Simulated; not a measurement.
**AlH₄+ (triplet): one geometry, many settings at distance Al1–H5 = 2.664 Å**

What do other methods and options give for AlH₄+ (triplet) at this geometry, and how long do they take?

Program: an electronic-structure code, Gaussian basis. Level of theory: the settings change from run to run. These are calculated values, not measurements.

21 further runs of the same task are left out: 12 for a known fault of the program, 8 that didn't finish, 1 set aside as unsound or not needed.

## 1. The system

The geometry derives from a PBE0/def2-TZVP stationary point (not a proven minimum). One bond is set to the value named and the two fragments are kept rigid.

5 atoms, charge 1, spin multiplicity 3.

Atoms are counted from 1 here; the program's logs count them from 0.

Bond lengths: Al1–H2 1.663 Å, Al1–H3 1.663 Å, Al1–H4 1.663 Å. Angles: H2–Al1–H3 135.7°, H2–Al1–H4 64.5°, H3–Al1–H4 135.7°.

## 2. BCCD(T) on UHF/def2-SVPD

File in.yaml:

```yaml
crystal:
  periodic: [false, false, false]
  atoms:
    - {symbol: Al, position_ang: [-0.012388, 0.027497, 0.012163]}
    - {symbol: H, position_ang: [0.608792, 1.437926, 0.638079]}
    - {symbol: H, position_ang: [-0.637342, -1.379919, 0.641097]}
    - {symbol: H, position_ang: [-0.642283, 1.431018, -0.620536]}
    - {symbol: H, position_ang: [1.002448, -2.225102, -0.984230]}
basis:
  gaussian: {orbitals: def2-SVPD}
total_charge: 1
magnetization: {spin_polarized: true, initial_magnetization: 2}
correlation: {method: bccd_t, electrons: outside_noble_gas}
output: {forces: true}
```

The run is started by

```bash
> dft run in.yaml --threads 1 --pin off --events-out ev --progress --plain --max-ram 2393MiB
```

The program printed (excerpt; [...] marks lines left out):

```text
Functional definition: HF
  name "HF"
  cite "Fock, Z. Phys. 61, 126 (1930) doi:10.1007/BF01340294"
  parent pbe
[...]
528 factors; integrals over basis functions are off by at most 1.4e-3 eV
[...]
mean field -6631.01225343 eV, -243.6852056521 hartree, gradient 4.6e-6 eV, S^2 2.031720; 1 other end points of the search recorded, 0 dependent functions left out
determinant -6631.01225343 eV, -243.6852056521 hartree, with singles and doubles -6633.34812525 eV, -243.7710473580 hartree
determinant -6627.66218685 eV, -243.5620929758 hartree, with singles and doubles -6630.22640950 eV, -243.6563264203 hartree
5 core orbitals not correlated: weight in the atoms' cores, before any rotation towards them, 1.000 or more for the frozen orbitals, at most 0.000 for the correlated occupied ones
reference -6631.01225343 eV, -243.6852056521 hartree; 4, 2 occupied and 47, 49 virtual orbitals, 528 factors
second order -1.67603013 eV of doubles, -0.00000000 eV of singles
cycle   1  -2.29829397 eV  change   -1.3e-1 eV  update   2.1e-2
[...]
cycle  13  -2.30936000 eV  change    6.9e-7 eV  update   1.2e-6
perturbative correction -0.04297551 eV, -0.0015793208 hartree
[...]
Total energy: -6633.36458894 eV, -243.7716523875 hartree
Atom 0 at    -0.012388     0.027497     0.012163 Å, force    -1.049399    -1.453689     1.051091 eV/Å
Atom 1 at     0.608792     1.437926     0.638079 Å, force     0.216315     0.125308    -0.147079 eV/Å
Atom 2 at    -0.637342    -1.379919     0.641097 Å, force     0.620943     1.053294    -0.623004 eV/Å
Atom 3 at    -0.642283     1.431018    -0.620536 Å, force     0.147690     0.124929    -0.216118 eV/Å
Atom 4 at     1.002448    -2.225102    -0.984230 Å, force     0.064452     0.150158    -0.064890 eV/Å
Dipole moment:     0.165565     0.090418    -0.165069 e Å
```

It took 6 s on 1 thread of Arm Neoverse V1, shared host; peak memory 0.28 GiB.

From the report: ⟨S²⟩ of the determinant 2.032 (pure triplet: 2.00); correlation -2.3523 eV; largest double amplitude 0.04.

## 3. CCSD on UHF/cc-pVDZ

Edit in.yaml of step 2 so:

```diff
@@ -9,6 +9,6 @@
 basis:
-  gaussian: {orbitals: def2-SVPD}
+  gaussian: {orbitals: cc-pVDZ}
 total_charge: 1
 magnetization: {spin_polarized: true, initial_magnetization: 2}
-correlation: {method: bccd_t, electrons: outside_noble_gas}
+correlation: {method: ccsd, electrons: all}
 output: {forces: true}
```

The command is unchanged.

The program printed (excerpt; [...] marks lines left out):

```text
Functional definition: HF
  name "HF"
  cite "Fock, Z. Phys. 61, 126 (1930) doi:10.1007/BF01340294"
  parent pbe
[...]
352 factors; integrals over basis functions are off by at most 1.2e-3 eV
[...]
mean field -6633.01551275 eV, -243.7588240742 hartree, gradient 5.2e-6 eV, S^2 2.031616; 1 other end points of the search recorded, 0 dependent functions left out
determinant -6633.01551275 eV, -243.7588240742 hartree, with singles and doubles -6635.40082254 eV, -243.8464825920 hartree
determinant -6629.65387823 eV, -243.6352862841 hartree, with singles and doubles -6632.27538247 eV, -243.7316247879 hartree
reference -6633.01551275 eV, -243.7588240742 hartree; 9, 7 occupied and 29, 31 virtual orbitals, 352 factors
second order -1.74491539 eV of doubles, -0.00000000 eV of singles
cycle   1  -2.35846457 eV  change   -1.5e-1 eV  update   1.8e-2
[...]
cycle  13  -2.37147790 eV  change    4.1e-7 eV  update   7.8e-7
[...]
Total energy: -6635.38699065 eV, -243.8459742797 hartree
Atom 0 at    -0.012388     0.027497     0.012163 Å, force    -1.060912    -1.455912     1.062547 eV/Å
Atom 1 at     0.608792     1.437926     0.638079 Å, force     0.255130     0.155463    -0.118557 eV/Å
Atom 2 at    -0.637342    -1.379919     0.641097 Å, force     0.609791     1.015851    -0.611714 eV/Å
Atom 3 at    -0.642283     1.431018    -0.620536 Å, force     0.119237     0.154713    -0.255270 eV/Å
Atom 4 at     1.002448    -2.225102    -0.984230 Å, force     0.076753     0.129886    -0.077006 eV/Å
Dipole moment:     0.163769     0.116436    -0.163427 e Å
```

Wall time 3.4 s (1 thread of Arm Neoverse V1, shared host).

From the report: ⟨S²⟩ of the determinant 2.032 (pure triplet: 2.00); correlation -2.3715 eV; T1 0.013; largest double amplitude 0.04.

## 4. CCSDT(Q)/B on ROHF/cc-pVDZ

Edit in.yaml of step 3 so:

```diff
@@ -11,4 +11,4 @@
 total_charge: 1
-magnetization: {spin_polarized: true, initial_magnetization: 2}
-correlation: {method: ccsd, electrons: all}
+magnetization: {spin_polarized: false, initial_magnetization: 2}
+correlation: {method: ccsdt_q_b, electrons: valence}
 output: {forces: true}
```

The command is unchanged.

The program printed (excerpt; [...] marks lines left out):

```text
Functional definition: HF
  name "HF"
  cite "Fock, Z. Phys. 61, 126 (1930) doi:10.1007/BF01340294"
  parent pbe
[...]
708 factors; integrals over basis functions are off by at most 2.4e-7 eV
[...]
mean field -6632.80381663 eV, -243.7510443853 hartree, gradient 1.4e-6 eV, S^2 2.000000; 3 other end points of the search recorded, 0 dependent functions left out
[...]
determinant -6632.80381663 eV, -243.7510443853 hartree, with singles and doubles -6635.26959514 eV, -243.8416600741 hartree
determinant -6629.44312599 eV, -243.6275412822 hartree, with singles and doubles -6632.10009557 eV, -243.7251831132 hartree
5 core orbitals not correlated: weight in the atoms' cores, before any rotation towards them, 1.000 or more for the frozen orbitals, at most 0.000 for the correlated occupied ones
reference -6632.80381663 eV, -243.7510443853 hartree; 4, 2 occupied and 29, 31 virtual orbitals, 708 factors
second order -1.70904407 eV of doubles, -0.11251631 eV of singles
cycle   1  -2.23398424 eV  change   -4.1e-1 eV  update   5.8e-2
[...]
cycle  19  -2.49716153 eV  change    3.3e-7 eV  update   3.0e-7
perturbative correction -0.00078493 eV, -0.0000288457 hartree
[...]
Total energy: -6635.30176309 eV, -243.8428422246 hartree
Atom 0 at    -0.012388     0.027497     0.012163 Å, force    -1.029296    -1.472860     1.031213 eV/Å
Atom 1 at     0.608792     1.437926     0.638079 Å, force     0.264445     0.182906    -0.105316 eV/Å
Atom 2 at    -0.637342    -1.379919     0.641097 Å, force     0.588704     0.968713    -0.590494 eV/Å
Atom 3 at    -0.642283     1.431018    -0.620536 Å, force     0.105902     0.182031    -0.264815 eV/Å
Atom 4 at     1.002448    -2.225102    -0.984230 Å, force     0.070244     0.139211    -0.070588 eV/Å
Dipole moment:     0.159881     0.116648    -0.159563 e Å
```

Run time: 35 s. Hardware: 1 thread of Arm Neoverse V1, shared host; peak memory 0.5 GiB.

From the report: correlation -2.4979 eV; T1 0.027; largest double amplitude 0.05.

## 5. CCSDT(Q)/B on UHF/cc-pVDZ

Edit in.yaml of step 4 so:

```diff
@@ -11,4 +11,5 @@
 total_charge: 1
-magnetization: {spin_polarized: false, initial_magnetization: 2}
-correlation: {method: ccsdt_q_b, electrons: valence}
+magnetization: {spin_polarized: true, initial_magnetization: 2}
+correlation: {method: ccsdt_q_b, electrons: outside_noble_gas}
+accuracy: high
 output: {forces: true}
```

Launched as before.

The program printed (excerpt; [...] marks lines left out):

```text
Functional definition: HF
  name "HF"
  cite "Fock, Z. Phys. 61, 126 (1930) doi:10.1007/BF01340294"
  parent pbe
[...]
799 factors; integrals over basis functions are off by at most 3.8e-9 eV
[...]
mean field -6633.01555305 eV, -243.7588255552 hartree, gradient 4.3e-8 eV, S^2 2.031616; 1 other end points of the search recorded, 0 dependent functions left out
determinant -6633.01555305 eV, -243.7588255552 hartree, with singles and doubles -6635.26392528 eV, -243.8414517105 hartree
determinant -6629.65392834 eV, -243.6352881257 hartree, with singles and doubles -6632.14155337 eV, -243.7267066595 hartree
5 core orbitals not correlated: weight in the atoms' cores, before any rotation towards them, 1.000 or more for the frozen orbitals, at most 0.000 for the correlated occupied ones
reference -6633.01555305 eV, -243.7588255552 hartree; 4, 2 occupied and 29, 31 virtual orbitals, 799 factors
second order -1.60190946 eV of doubles, -0.00000000 eV of singles
cycle   1  -1.99562125 eV  change   -3.9e-1 eV  update   5.8e-2
[...]
cycle  34  -2.28545139 eV  change  -9.9e-11 eV  update  5.5e-10
perturbative correction -0.00080363 eV, -0.0000295327 hartree
[...]
Total energy: -6635.30180807 eV, -243.8428438774 hartree
Atom 0 at    -0.012388     0.027497     0.012163 Å, force    -1.029328    -1.472669     1.031244 eV/Å
Atom 1 at     0.608792     1.437926     0.638079 Å, force     0.264412     0.182799    -0.105353 eV/Å
Atom 2 at    -0.637342    -1.379919     0.641097 Å, force     0.588719     0.968755    -0.590509 eV/Å
Atom 3 at    -0.642283     1.431018    -0.620536 Å, force     0.105939     0.181924    -0.264782 eV/Å
Atom 4 at     1.002448    -2.225102    -0.984230 Å, force     0.070258     0.139191    -0.070601 eV/Å
Dipole moment:     0.159885     0.116657    -0.159567 e Å
```

It took 60 s on 1 thread of Arm Neoverse V1, shared host; peak memory 0.77 GiB.

From the report: ⟨S²⟩ of the determinant 2.032 (pure triplet: 2.00); correlation -2.2863 eV; T1 0.021; largest double amplitude 0.05.

## 6. The runs in one table

Where basis and cores are those of an earlier FCI/cc-pVDZ run (-6635.3020 eV), and the state is the same kind, the miss against it is given.

```csv
level,correlated,functions,energy (eV),from FCI (meV),time
BCCD(T) on UHF/def2-SVPD,outside noble gas,56,-6633.3646,,6 s
CCSD on UHF/cc-pVDZ,all,38,-6635.3870,,3.4 s
CCSDT(Q)/B on ROHF/cc-pVDZ,valence,38,-6635.3018,0.3,35 s
CCSDT(Q)/B on UHF/cc-pVDZ,outside noble gas,38,-6635.3018,0.2,60 s
```

## 7. Results

| quantity | value |
| --- | --- |
| runs | 4 |
| quickest | CCSD on UHF/cc-pVDZ, 3.4 s |
| slowest | CCSDT(Q)/B on UHF/cc-pVDZ, 60 s |

What this shows: Total energies in different bases, with other cores or another treatment of relativity can't be set against each other. CCSDT(Q)/B on UHF/cc-pVDZ took 18 times as long as CCSD on UHF/cc-pVDZ; the jobs differ in more than the method. 
